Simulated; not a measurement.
**AlSiH (triplet): correlated methods under varied settings at distance Si1–Al2 = 3.233 Å**

What do other methods and options give for AlSiH (triplet) at this geometry, and how long do they take?

The runs use an electronic-structure code, Gaussian basis; the settings change from run to run.

17 further runs of the same task are left out: 13 that didn't finish, 4 set aside as unsound or not needed.

## (1) What is computed

The geometry derives from a PBE0/def2-TZVP stationary point (not a proven minimum). One bond is set to the value named and the two fragments are kept rigid.

3 atoms, charge 0, spin multiplicity 3.

Atoms are counted from 1 here; the program's logs count them from 0.

Bond lengths: Al2–H3 1.599 Å.

## (2) NEVPT4(SD)(4,4)/6-31G

File in.yaml:

```yaml
crystal:
  periodic: [false, false, false]
  atoms:
    - {symbol: Si, position_ang: [0.000000, 0.000000, 2.688289]}
    - {symbol: Al, position_ang: [0.000000, 0.000000, -0.544711]}
    - {symbol: H, position_ang: [0.000000, 0.000000, -2.143577]}
basis:
  gaussian: {orbitals: 6-31G}
magnetization: {spin_polarized: false, initial_magnetization: 2}
correlation: {method: fic_nevpt4_sd, electrons: outside_noble_gas, active_space: {window: {electrons: 4, orbitals: 4}}}
accuracy: high
```

On the command line:

```sh
dft run in.yaml --threads 1 --pin off --events-out ev --progress --plain --max-ram 2393MiB
```

The program printed:

```text
Functional definition: HF
  name "HF"
  cite "Fock, Z. Phys. 61, 126 (1930) doi:10.1007/BF01340294"
  parent pbe
  exchange = exact_x
  correlation = 0
565 factors; integrals over basis functions are off by at most 3.1e-9 eV
mean field evaluation 1: about -14455.8395 eV, gradient 6.5e0 eV
mean field evaluation 2: about -14455.8413 eV, gradient 6.5e0 eV
mean field evaluation 4: about -14456.5628 eV, gradient 6.3e-1 eV
mean field evaluation 8: about -14456.5695 eV, gradient 1.0e-3 eV
mean field evaluation 16: about -14453.2472 eV, gradient 1.3e-1 eV
mean field evaluation 32: about -14456.5680 eV, gradient 2.3e-1 eV
mean field evaluation 64: about -14455.4588 eV, gradient 1.6e0 eV
mean field -14456.56950036 eV, -531.2691301236 hartree, gradient 2.4e-8 eV, S^2 2.000000; 8 other end points of the search recorded, 0 dependent functions left out
reference -14456.56950036 eV, -531.2691301236 hartree; 15, 13 occupied and 13, 15 virtual orbitals, 565 factors
state -14456.97574306 eV, -531.2840592672 hartree
state -14456.97574306 eV, -531.2840592672 hartree; corrected -14458.47314695 eV, -531.3390878452 hartree
state -14456.83112659 eV, -531.2787447102 hartree
state -14456.83112659 eV, -531.2787447102 hartree; corrected -14458.43781053 eV, -531.3377892559 hartree
state -14456.97574306 eV, -531.2840592672 hartree; corrected -14458.47314695 eV, -531.3390878452 hartree
Total energy: -14458.47314695 eV, -531.3390878452 hartree
```

Run time: 2 s. Hardware: 1 thread of Arm Neoverse V1, shared host.

From the report: 10 determinants; active occupations 1.97, 1.00, 1.00, 0.03.

## (3) NEVPT2(6,7)/def2-mTZVP

File in.yaml:

```yaml
crystal:
  periodic: [false, false, false]
  atoms:
    - {symbol: Si, position_ang: [0.000000, 0.000000, 2.688289]}
    - {symbol: Al, position_ang: [0.000000, 0.000000, -0.544711]}
    - {symbol: H, position_ang: [0.000000, 0.000000, -2.143577]}
basis:
  gaussian: {orbitals: def2-mTZVP}
magnetization: {spin_polarized: false, initial_magnetization: 2}
correlation: {method: sc_nevpt2, electrons: outside_noble_gas, active_space: {window: {electrons: 6, orbitals: 7}}}
scf: {lower_state_search: off}
```

Same command.

The program printed (excerpt; [...] marks lines left out):

```text
Functional definition: HF
  name "HF"
  cite "Fock, Z. Phys. 61, 126 (1930) doi:10.1007/BF01340294"
  parent pbe
[...]
410 factors; integrals over basis functions are off by at most 6.5e-4 eV
[...]
mean field -14457.79449996 eV, -531.3141480285 hartree, gradient 2.1e-6 eV, S^2 2.000000; 0 other end points of the search recorded, 0 dependent functions left out
reference -14457.79449996 eV, -531.3141480285 hartree; 15, 13 occupied and 32, 34 virtual orbitals, 410 factors
state -14458.81515596 eV, -531.3516564445 hartree
state -14458.81515596 eV, -531.3516564445 hartree; corrected -14460.46122623 eV, -531.4121484113 hartree
Total energy: -14460.46122623 eV, -531.4121484113 hartree
Checks for a lower state left out: stability, starts, cluster_reference, orbital_swaps, neighbouring_geometries, increment
```

Wall time 0.87 s (1 thread of Arm Neoverse V1, shared host).

From the report: 296 determinants; active occupations 1.97, 1.90, 0.99, 0.99, 0.05, 0.05, 0.05.

## (4) HF/6-31G

File in.yaml:

```yaml
crystal:
  periodic: [false, false, false]
  atoms:
    - {symbol: Si, position_ang: [0.000000, 0.000000, 2.688289]}
    - {symbol: Al, position_ang: [0.000000, 0.000000, -0.544711]}
    - {symbol: H, position_ang: [0.000000, 0.000000, -2.143577]}
basis:
  gaussian: {orbitals: 6-31G, fitting: {mean_field: def2-universal-jkfit}}
magnetization: {spin_polarized: true, initial_magnetization: 2}
hamiltonian: {xc: hf}
output: {orbitals: {seedname: orbitals}}
```

Launched as before.

The program printed:

```text
Functional definition: HF
  name "HF"
  cite "Fock, Z. Phys. 61, 126 (1930) doi:10.1007/BF01340294"
  parent pbe
  exchange = exact_x
  correlation = 0
274 factors; integrals over basis functions are off by at most 9.8e-2 eV
mean field evaluation 1: about -14455.8947 eV, gradient 5.3e0 eV
mean field evaluation 2: about -14456.4316 eV, gradient 2.0e0 eV
mean field evaluation 4: about -14456.5890 eV, gradient 3.9e-1 eV
mean field evaluation 8: about -14455.9289 eV, gradient 3.0e0 eV
mean field evaluation 16: about -14454.9974 eV, gradient 4.7e0 eV
mean field evaluation 32: about -14456.5270 eV, gradient 6.1e-1 eV
mean field evaluation 64: about -14454.5438 eV, gradient 2.2e-1 eV
mean field -14456.59922372 eV, -531.2702224368 hartree, gradient 2.5e-5 eV, S^2 2.013357; 7 other end points of the search recorded, 0 dependent functions left out
reference -14456.59922372 eV, -531.2702224368 hartree; 15, 13 occupied and 13, 15 virtual orbitals, 274 factors
Total energy: -14456.59922372 eV, -531.2702224368 hartree
```

Run time: 0.54 s. Hardware: 1 thread of Arm Neoverse V1, shared host.

From the report: ⟨S²⟩ of the determinant 2.013 (pure triplet: 2.00).

## (5) MP2 on UHF/6-31G

in.yaml: that of step 4 with these lines changed.

```diff
@@ -9,3 +9,3 @@
 magnetization: {spin_polarized: true, initial_magnetization: 2}
-hamiltonian: {xc: hf}
-output: {orbitals: {seedname: orbitals}}
+correlation: {method: mp2, electrons: outside_noble_gas}
+scf: {lower_state_search: light}
```

The command is unchanged.

The program printed:

```text
Functional definition: HF
  name "HF"
  cite "Fock, Z. Phys. 61, 126 (1930) doi:10.1007/BF01340294"
  parent pbe
  exchange = exact_x
  correlation = 0
274 factors; integrals over basis functions are off by at most 9.8e-2 eV
mean field evaluation 1: about -14455.8947 eV, gradient 5.3e0 eV
mean field evaluation 2: about -14456.4316 eV, gradient 2.0e0 eV
mean field evaluation 4: about -14456.5890 eV, gradient 3.9e-1 eV
mean field evaluation 8: about -14455.1007 eV, gradient 4.8e0 eV
mean field evaluation 16: about -14456.0966 eV, gradient 1.1e0 eV
mean field evaluation 32: about -14456.5957 eV, gradient 2.4e-1 eV
mean field -14456.59922372 eV, -531.2702224368 hartree, gradient 2.0e-6 eV, S^2 2.013357; 9 other end points of the search recorded, 0 dependent functions left out
10 core orbitals not correlated: weight in the atoms' cores, before any rotation towards them, 1.000 or more for the frozen orbitals, at most 0.000 for the correlated occupied ones
reference -14456.59922372 eV, -531.2702224368 hartree; 5, 3 occupied and 13, 15 virtual orbitals, 274 factors
second order -1.30794142 eV of doubles, -0.00000000 eV of singles
Total energy: -14457.90716514 eV, -531.3182883973 hartree
```

Wall time 0.39 s (1 thread of Arm Neoverse V1, shared host).

From the report: ⟨S²⟩ of the determinant 2.013 (pure triplet: 2.00).

## (6) CISDT/6-31G

File in.yaml:

```yaml
crystal:
  periodic: [false, false, false]
  atoms:
    - {symbol: Si, position_ang: [0.000000, 0.000000, 2.688289]}
    - {symbol: Al, position_ang: [0.000000, 0.000000, -0.544711]}
    - {symbol: H, position_ang: [0.000000, 0.000000, -2.143577]}
basis:
  gaussian: {orbitals: 6-31G}
magnetization: {spin_polarized: false, initial_magnetization: 2}
correlation: {active_space: {ras: {orbitals: [3, 2, 13], electrons: 8, max_holes: 3, max_particles: 3}, fixed_orbitals: true}}
accuracy: high
output: {forces: true}
```

Same command.

The program printed (excerpt; [...] marks lines left out):

```text
Functional definition: HF
  name "HF"
  cite "Fock, Z. Phys. 61, 126 (1930) doi:10.1007/BF01340294"
  parent pbe
[...]
565 factors; integrals over basis functions are off by at most 3.1e-9 eV
[...]
mean field -14456.56950036 eV, -531.2691301236 hartree, gradient 2.4e-8 eV, S^2 2.000000; 8 other end points of the search recorded, 0 dependent functions left out
reference -14456.56950036 eV, -531.2691301236 hartree; 15, 13 occupied and 13, 15 virtual orbitals, 565 factors
state -14458.58345717 eV, -531.3431416710 hartree
[...]
Total energy: -14458.58345717 eV, -531.3431416710 hartree
Atom 0 at     0.000000     0.000000     2.688289 Å, force    -0.000000    -0.000000    -0.968039 eV/Å
Atom 1 at     0.000000     0.000000    -0.544711 Å, force     0.000000     0.000000     1.905171 eV/Å
Atom 2 at     0.000000     0.000000    -2.143577 Å, force    -0.000000     0.000000    -0.937131 eV/Å
Dipole moment:     0.000000     0.000000    -0.472209 e Å
```

Wall time 3.1 s (1 thread of Arm Neoverse V1, shared host).

From the report: 46,900 determinants.

## (7) MRCISD+Q(2,3)/6-31G

in.yaml: that of step 6 with these lines changed.

```diff
@@ -9,4 +9,3 @@
 magnetization: {spin_polarized: false, initial_magnetization: 2}
-correlation: {active_space: {ras: {orbitals: [3, 2, 13], electrons: 8, max_holes: 3, max_particles: 3}, fixed_orbitals: true}}
+correlation: {method: fic_mrcisd_q, electrons: outside_noble_gas, active_space: {window: {electrons: 2, orbitals: 3}}}
 accuracy: high
-output: {forces: true}
```

Launched as before.

The program printed (excerpt; [...] marks lines left out):

```text
Functional definition: HF
  name "HF"
  cite "Fock, Z. Phys. 61, 126 (1930) doi:10.1007/BF01340294"
  parent pbe
[...]
565 factors; integrals over basis functions are off by at most 3.1e-9 eV
[...]
mean field -14456.56950036 eV, -531.2691301236 hartree, gradient 2.4e-8 eV, S^2 2.000000; 8 other end points of the search recorded, 0 dependent functions left out
reference -14456.56950036 eV, -531.2691301236 hartree; 15, 13 occupied and 13, 15 virtual orbitals, 565 factors
state -14456.56950036 eV, -531.2691301236 hartree
contracted CI cycle   1: correlation 0.00000000 eV, 0.0000000000 hartree, residual 7.30e0 eV
contracted CI cycle   2: correlation -1.80492248 eV, -0.0663296776 hartree, residual 1.39e0 eV
contracted CI cycle   3: correlation -1.89389348 eV, -0.0695993017 hartree, residual 5.09e-1 eV
contracted CI cycle   4: correlation -1.90625919 eV, -0.0700537331 hartree, residual 2.47e-1 eV
[...]
contracted CI cycle   8: correlation -1.91131692 eV, -0.0702396012 hartree, residual 1.13e-2 eV
contracted CI cycle   9: correlation -1.91132170 eV, -0.0702397769 hartree, residual 4.08e-3 eV
contracted CI cycle  10: correlation -1.91132244 eV, -0.0702398041 hartree, residual 1.71e-3 eV
contracted CI cycle  11: correlation -1.91132256 eV, -0.0702398084 hartree, residual 7.22e-4 eV
contracted CI cycle  12: correlation -1.91132257 eV, -0.0702398090 hartree, residual 2.36e-4 eV
contracted CI cycle  13: correlation -1.91132257 eV, -0.0702398091 hartree, residual 7.44e-5 eV
contracted CI cycle  14: correlation -1.91132257 eV, -0.0702398091 hartree, residual 2.67e-5 eV
contracted CI cycle  15: correlation -1.91132257 eV, -0.0702398091 hartree, residual 1.08e-5 eV
contracted CI cycle  16: correlation -1.91132257 eV, -0.0702398091 hartree, residual 4.38e-6 eV
state -14456.56950036 eV, -531.2691301236 hartree; corrected -14458.67125817 eV, -531.3463682983 hartree
WARN: 1 active orbitals are nearly empty or full. The corrections depend on them more than the energy does, and are more stable in an active space without them
Total energy: -14458.67125817 eV, -531.3463682983 hartree
```

Run time: 1.6 s. Hardware: 1 thread of Arm Neoverse V1, shared host.

From the report: 4 determinants; active occupations 1.00, 1.00, 0.00. The report marks this result as in doubt.

## (8) MP2 on UHF/STO-3G

File in.yaml:

```yaml
crystal:
  periodic: [false, false, false]
  atoms:
    - {symbol: Si, position_ang: [0.000000, 0.000000, 2.688289]}
    - {symbol: Al, position_ang: [0.000000, 0.000000, -0.544711]}
    - {symbol: H, position_ang: [0.000000, 0.000000, -2.143577]}
basis:
  gaussian: {orbitals: STO-3G, fitting: {mean_field: def2-universal-jkfit}}
magnetization: {spin_polarized: true, initial_magnetization: 2}
correlation: {method: mp2, electrons: valence}
```

Same command.

The program printed:

```text
Functional definition: HF
  name "HF"
  cite "Fock, Z. Phys. 61, 126 (1930) doi:10.1007/BF01340294"
  parent pbe
  exchange = exact_x
  correlation = 0
274 factors; integrals over basis functions are off by at most 7.5e-3 eV
mean field evaluation 1: about -14284.5617 eV, gradient 8.0e0 eV
mean field evaluation 2: about -14285.3872 eV, gradient 1.6e0 eV
mean field evaluation 4: about -14285.4331 eV, gradient 1.8e-1 eV
mean field evaluation 8: about -14284.7857 eV, gradient 1.0e-1 eV
mean field evaluation 16: about -14285.0997 eV, gradient 1.1e0 eV
mean field evaluation 32: about -14284.7812 eV, gradient 6.3e-1 eV
mean field -14285.43441519 eV, -524.9800317429 hartree, gradient 6.5e-7 eV, S^2 2.002194; 9 other end points of the search recorded, 0 dependent functions left out
10 core orbitals not correlated: weight in the atoms' cores, before any rotation towards them, 1.000 or more for the frozen orbitals, at most 0.000 for the correlated occupied ones
reference -14285.43441519 eV, -524.9800317429 hartree; 5, 3 occupied and 4, 6 virtual orbitals, 274 factors
second order -0.89079007 eV of doubles, -0.00000000 eV of singles
Total energy: -14286.32520525 eV, -525.0127676740 hartree
```

Wall time 0.24 s (1 thread of Arm Neoverse V1, shared host).

From the report: ⟨S²⟩ of the determinant 2.002 (pure triplet: 2.00).

## (9) CCSDT/def2-SVP

File in.yaml:

```yaml
crystal:
  periodic: [false, false, false]
  atoms:
    - {symbol: Si, position_ang: [0.000000, 0.000000, 2.688289]}
    - {symbol: Al, position_ang: [0.000000, 0.000000, -0.544711]}
    - {symbol: H, position_ang: [0.000000, 0.000000, -2.143577]}
basis:
  gaussian: {orbitals: def2-SVP}
magnetization: {spin_polarized: true, initial_magnetization: 2}
hamiltonian: {xc: {name: PBE}, pseudopotentials: {relativity: none}}
correlation: {method: ccsdt, electrons: outside_noble_gas, diis_vectors: 1}
scf: {omitted_lower_state_checks: [cluster_reference]}
```

Launched as before.

The program printed (excerpt; [...] marks lines left out):

```text
Functional definition: PBE
  name "PBE"
  cite "Perdew, Burke & Ernzerhof, Phys. Rev. Lett. 77, 3865 (1996) doi:10.1103/PhysRevLett.77.3865"
  parent pbe
[...]
594 factors; integrals over basis functions are off by at most 1.7e-7 eV
[...]
mean field -14474.18451664 eV, -531.9164700320 hartree, gradient 5.7e-6 eV, S^2 2.006822; 7 other end points of the search recorded, 0 dependent functions left out
10 core orbitals not correlated: weight in the atoms' cores, before any rotation towards them, 1.000 or more for the frozen orbitals, at most 0.000 for the correlated occupied ones
reference -14452.20997442 eV, -531.1089205002 hartree; 5, 3 occupied and 26, 28 virtual orbitals, 594 factors
second order -3.28853906 eV of doubles, -0.37804297 eV of singles
cycle   1  -4.01273398 eV  change   -3.4e-1 eV  update   1.1e-1
[...]
cycle  28  -4.56865633 eV  change   -4.9e-7 eV  update   9.3e-7
Total energy: -14456.77863075 eV, -531.2768155235 hartree
Checks for a lower state left out: cluster_reference
```

Run time: 8 s. Hardware: 1 thread of Arm Neoverse V1, shared host.

From the report: ⟨S²⟩ of the determinant 2.007 (pure triplet: 2.00); correlation -4.5687 eV; T1 0.054; largest double amplitude 0.09. The orbitals are Kohn-Sham ones, so correlation energy and T1 don't compare with those on Hartree-Fock orbitals.

## (10) CCSD(T)/6-31G

File in.yaml:

```yaml
crystal:
  periodic: [false, false, false]
  atoms:
    - {symbol: Si, position_ang: [0.000000, 0.000000, 2.688289]}
    - {symbol: Al, position_ang: [0.000000, 0.000000, -0.544711]}
    - {symbol: H, position_ang: [0.000000, 0.000000, -2.143577]}
basis:
  gaussian: {orbitals: 6-31G}
magnetization: {spin_polarized: false, initial_magnetization: 2}
hamiltonian: {xc: {name: PBE}}
correlation: {method: ccsd_t, electrons: valence}
accuracy: high
```

Same command.

The program printed (excerpt; [...] marks lines left out):

```text
Functional definition: PBE
  name "PBE"
  cite "Perdew, Burke & Ernzerhof, Phys. Rev. Lett. 77, 3865 (1996) doi:10.1103/PhysRevLett.77.3865"
  parent pbe
[...]
565 factors; integrals over basis functions are off by at most 3.1e-9 eV
[...]
mean field -14477.74342999 eV, -532.0472576853 hartree, gradient 2.7e-8 eV, S^2 2.000000; 8 other end points of the search recorded, 0 dependent functions left out
[...]
10 core orbitals not correlated: weight in the atoms' cores, before any rotation towards them, 1.000 or more for the frozen orbitals, at most 0.000 for the correlated occupied ones
reference -14455.72510115 eV, -531.2380990250 hartree; 5, 3 occupied and 13, 15 virtual orbitals, 565 factors
second order -1.87319106 eV of doubles, -0.37207960 eV of singles
cycle   1  -2.47268367 eV  change   -2.3e-1 eV  update   8.1e-2
[...]
cycle  31  -2.73230899 eV  change   1.6e-11 eV  update  7.1e-10
perturbative correction -0.08604154 eV, -0.0031619683 hartree
Total energy: -14458.54345168 eV, -531.3416714966 hartree
```

It took 8 s on 1 thread of Arm Neoverse V1, shared host.

From the report: correlation -2.8184 eV; T1 0.055; largest double amplitude 0.08. The orbitals are Kohn-Sham ones, so correlation energy and T1 don't compare with those on Hartree-Fock orbitals.

## (11) All runs side by side

Where basis and cores are those of an earlier FCI/6-31G run (-14458.7012 eV), and the state is the same kind, the miss against it is given. † marks a result that the program doubts.

```tsv
level	correlated	functions	energy (eV)	from FCI (meV)	time
NEVPT4(SD)(4,4)/6-31G	outside noble gas	28	-14458.4731	228.0	2 s
NEVPT2(6,7)/def2-mTZVP	outside noble gas	47	-14460.4612		0.87 s
HF/6-31G		28	-14456.5992	2102.0	0.54 s
MP2 on UHF/6-31G	outside noble gas	28	-14457.9072	794.0	0.39 s
CISDT/6-31G	outside noble gas	28	-14458.5835	117.7	3.1 s
MRCISD+Q(2,3)/6-31G †	outside noble gas	28	-14458.6713	29.9	1.6 s
MP2 on UHF/STO-3G	valence	19	-14286.3252		0.24 s
CCSDT/def2-SVP (on PBE orbitals)	outside noble gas	41	-14456.7786		8 s
CCSD(T)/6-31G (on PBE orbitals)	valence	28	-14458.5435	157.7	8 s
```

## (12) What came out

```
quantity                                  value
    runs                                      9
quickest              MP2 on UHF/STO-3G, 0.24 s
 slowest  CCSDT/def2-SVP (on PBE orbitals), 8 s
```

In words: Total energies in different bases, with other cores or another treatment of relativity can't be set against each other. CCSDT/def2-SVP (on PBE orbitals) took 33 times as long as MP2 on UHF/STO-3G; the jobs differ in more than the method. Among the correlated runs with a miss given, it spans +30 to +794 meV. Hartree-Fock, CASSCF and CASCI lack dynamic correlation by design. Cores frozen from Kohn-Sham orbitals shift the total energy.
